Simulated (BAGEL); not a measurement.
# A workflow on CH3Cl (SMILES CCl)

Wanted: the energy (HF/cc-pVDZ-DK), then a single-point energy (MRCI(2,2)/cc-pVDZ-DK) of CH3Cl. 

Program for the calculation: BAGEL 1.2.2.

4 further runs of the same task are left out: 1 that didn't finish, 3 set aside as unsound or not needed.

**Experimental background.**

NIST CCCBDB quotes, for the gas: dipole moment 1.87 D.

How close the calculation comes is told below.

## 1. The structure to begin with

CH3Cl: 5 atoms, total charge 0, spin state singlet. As SMILES, `CCl`. The coordinates come from a PBE0-D4/def2-TZVP relaxation.

Bond lengths: C1–Cl2 1.773 Å, C1–H3 1.087 Å, C1–H4 1.088 Å, C1–H5 1.088 Å. Angles: Cl2–C1–H3 108.7°, Cl2–C1–H4 108.7°, Cl2–C1–H5 108.6°, H3–C1–H4 110.3°, H3–C1–H5 110.3°, H4–C1–H5 110.3°.

## 2. A single-point energy at HF/cc-pVDZ-DK (DKH2, density fitting with cc-pvtz-jkfit) (run 1)

File hf.json:

```json
{ "bagel": [

{
  "title": "molecule",
  "basis": "cc-pvdz-dk.json",
  "df_basis": "cc-pvtz-jkfit",
  "angstrom": "false",
  "dkh": "true",
  "geometry": [
    { "atom": "C", "xyz": [    -0.22846789,     0.01889726,     0.09694295 ] },
    { "atom": "Cl", "xyz": [     2.77676357,    -0.54953236,    -1.27084082 ] },
    { "atom": "H", "xyz": [    -0.53819400,    -1.35191007,     1.59625166 ] },
    { "atom": "H", "xyz": [    -1.66295899,    -0.18349241,    -1.36079178 ] },
    { "atom": "H", "xyz": [    -0.25284536,     1.92695373,     0.86001436 ] }
  ]
},

{ "title": "hf" },

{ "title": "print", "file": "orbitals.molden", "orbitals": "true" }

]}
```

The basis set cc-pVDZ-DK is read from a file made from the Basis Set Exchange's data (not shown).

Started as:

```console
$ BAGEL_NUM_THREADS=1 BAGEL hf.json > hf.out
```

The program printed:

```text
* using 1 threads per process

  ===============================================================
  ===============================================================

  *** Geometry ***

  { "atom" : "C", "xyz" : [     -0.228468,      0.018897,      0.096943 ] },
  { "atom" : "Cl", "xyz" : [      2.776764,     -0.549532,     -1.270841 ] },
  { "atom" : "H", "xyz" : [     -0.538194,     -1.351910,      1.596252 ] },
  { "atom" : "H", "xyz" : [     -1.662959,     -0.183492,     -1.360792 ] },
  { "atom" : "H", "xyz" : [     -0.252845,      1.926954,      0.860014 ] },

  Number of auxiliary basis functions:      290

  Since a DF basis is specified, we compute 2- and 3-index integrals:
    o Being stored without compression. Storage requirement is 0.005 GB

  Number of basis functions:       47
  Number of electrons      :       26

    * METHOD: MOLECULE                             0.04

  *** RHF ***

  === Nuclear Repulsion ===
    51.5382871241

      * DIIS with orbital gradients will be used.

  === RHF iteration (cc-pvdz-dk.json) ===
      0       -500.49944024          0.01225591           0.01
      1       -500.53727508          0.00374799           0.01
      2       -500.54005146          0.00146928           0.01
      3       -500.54041273          0.00019961           0.01
      4       -500.54042306          0.00004300           0.01
      5       -500.54042374          0.00001324           0.01
      6       -500.54042380          0.00000396           0.01
      7       -500.54042381          0.00000096           0.01
      8       -500.54042381          0.00000029           0.01
      9       -500.54042381          0.00000007           0.01
     10       -500.54042381          0.00000002           0.01
     11       -500.54042381          0.00000000           0.01
    * SCF iteration converged.

    * Permanent dipole moment:
           (    0.751391,    -0.142138,    -0.341979) a.u.

    * METHOD: HF                                   0.13

    * METHOD: PRINT                                0.00

  ===============================================================
```

Wall time 0.34 s (1 thread of Intel Xeon 6975P-C (Granite Rapids), shared host).

## 3. A single-point energy at MRCI(2,2)/cc-pVDZ-DK (DKH2, density fitting with cc-pvtz-jkfit) (run 2)

File job.json:

```json
{ "bagel": [

{
  "title": "molecule",
  "basis": "cc-pvdz-dk.json",
  "df_basis": "cc-pvtz-jkfit",
  "dkh": true,
  "geometry": [
    { "atom": "C", "xyz": [    -0.22846789,     0.01889726,     0.09694295 ] },
    { "atom": "Cl", "xyz": [     2.77676357,    -0.54953236,    -1.27084082 ] },
    { "atom": "H", "xyz": [    -0.53819400,    -1.35191007,     1.59625166 ] },
    { "atom": "H", "xyz": [    -1.66295899,    -0.18349241,    -1.36079178 ] },
    { "atom": "H", "xyz": [    -0.25284536,     1.92695373,     0.86001436 ] }
  ]
},

{ "title": "hf" },

{ "title": "casscf", "nstate": 1, "nact": 2, "nclosed": 12, "active": [10, 16], "maxiter": 200, "natocc": true },

{ "title": "print", "file": "orbitals.molden", "orbitals": true },

{ "title": "smith", "method": "mrci", "ncore": 6 }

]}
```

The basis set cc-pVDZ-DK is read from a file made from the Basis Set Exchange's data (not shown).

Started as:

```console
$ BAGEL_NUM_THREADS=1 BAGEL job.json > job.out
```

The program printed:

```text
* using 1 threads per process

  ===============================================================
  ===============================================================

  *** Geometry ***

  { "atom" : "C", "xyz" : [     -0.228468,      0.018897,      0.096943 ] },
  { "atom" : "Cl", "xyz" : [      2.776764,     -0.549532,     -1.270841 ] },
  { "atom" : "H", "xyz" : [     -0.538194,     -1.351910,      1.596252 ] },
  { "atom" : "H", "xyz" : [     -1.662959,     -0.183492,     -1.360792 ] },
  { "atom" : "H", "xyz" : [     -0.252845,      1.926954,      0.860014 ] },

  Number of auxiliary basis functions:      290

  Since a DF basis is specified, we compute 2- and 3-index integrals:
    o Being stored without compression. Storage requirement is 0.005 GB

  Number of basis functions:       47
  Number of electrons      :       26

    * METHOD: MOLECULE                             0.05

  *** RHF ***

  === Nuclear Repulsion ===
    51.5382871241

      * DIIS with orbital gradients will be used.

  === RHF iteration (cc-pvdz-dk.json) ===
      0       -500.49944024          0.01225591           0.01
      1       -500.53727508          0.00374799           0.01
      2       -500.54005146          0.00146928           0.01
      3       -500.54041273          0.00019961           0.01
      4       -500.54042306          0.00004300           0.01
      5       -500.54042374          0.00001324           0.01
      6       -500.54042380          0.00000396           0.01
      7       -500.54042381          0.00000096           0.01
      8       -500.54042381          0.00000029           0.01
      9       -500.54042381          0.00000007           0.01
     10       -500.54042381          0.00000002           0.01
     11       -500.54042381          0.00000000           0.01
    * SCF iteration converged.

    * Permanent dipole moment:
           (    0.751391,    -0.142138,    -0.341979) a.u.

    * METHOD: HF                                   0.14

  ---------------------------
      CASSCF calculation
  ---------------------------

    ==== Active orbitals : =====
         Orbital 10
         Orbital 16
    ============================

    * nstate   :      1
    * nclosed  :     12
    * nact     :      2
    * nvirt    :     33
  === CASSCF iteration (cc-pvdz-dk.json) ===

    * Using the second-order algorithm

      0  0      -500.54148910     3.53e-04      0.01

      1  0      -500.54982565     1.10e-03      0.06

      2  0      -500.55474442     1.63e-03      0.04

      3  0      -500.55612093     1.66e-04      0.04

      4  0      -500.55614363     2.75e-05      0.04

      5  0      -500.55614396     4.33e-06      0.04

      6  0      -500.55614397     8.53e-07      0.04

      7  0      -500.55614397     1.99e-07      0.04

      8  0      -500.55614397     4.84e-08      0.04

      9  0      -500.55614397     1.18e-08      0.04

     10  0      -500.55614397     2.90e-09      0.03

    * Second-order optimization converged. *

     guess   0:   closed 1.                   open ..

  === FCI iteration ===

      0  0      -500.54025057     8.48e-02      0.00
      1  0      -500.55614089     9.00e-04      0.00
      2  0 *    -500.55614397     4.81e-16      0.00

     * ci vector, state   0, <S^2> = 0.0000
       2.     0.9956369357
       .2    -0.0933118012

    * METHOD: CASSCF                               0.49

    * METHOD: PRINT                                0.00

  === SMITH program ===

    * freezing 6 orbitals
    * XMS rotation is only appropriate for CASPT2, and will not be used with mrci

    * Approximate memory requirement for SMITH calulation per MPI process:
      o Storage requirement for T-amplitude, lambda, and residual is 0.00 GB
      o Storage requirement for MO integrals is 0.00 GB
    * Calculating and saving rdm4

    * Zeroth order energy : state  0       -1.2832413558

      ---- iteration ----

        0   0  -500.82635394     0.02002363      0.08
        1   0  -500.83212091     0.00481251      0.08
        2   0  -500.83247613     0.00123725      0.08
        3   0  -500.83250389     0.00040412      0.08
        4   0  -500.83250671     0.00013288      0.08
        5   0  -500.83250703     0.00004331      0.08
        6   0  -500.83250706     0.00001308      0.08
        7   0  -500.83250707     0.00000390      0.08
        8   0  -500.83250707     0.00000122      0.09
    ** throwing out 1 trial vectors **
        9   0  -500.83250707     0.00000044      0.08

      -------------------

        0   0  -500.86059215     0.00000000      0.00

    * METHOD: SMITH                                0.90

  ===============================================================
```

It took 1.8 s on 1 thread of Intel Xeon 6975P-C (Granite Rapids), shared host.

## 4. What came out

```
                                 quantity          value
       run 1, HF/cc-pVDZ-DK: total energy  -500.54042 Eh
      run 1, HF/cc-pVDZ-DK: dipole moment         2.13 D
        run 1, HF/cc-pVDZ-DK: HOMO energy      -11.74 eV
        run 1, HF/cc-pVDZ-DK: LUMO energy        4.63 eV
      run 1, HF/cc-pVDZ-DK: HOMO–LUMO gap       16.37 eV
run 2, MRCI(2,2)/cc-pVDZ-DK: total energy  -500.83251 Eh
```

**Reading.** At HF/cc-pVDZ-DK: The measured dipole moment is 1.87 D (NIST CCCBDB); the computed value is 0.26 D (14 %) too high. With the Davidson correction the energy (run 2, MRCI(2,2)/cc-pVDZ-DK) is -500.86059 Eh.
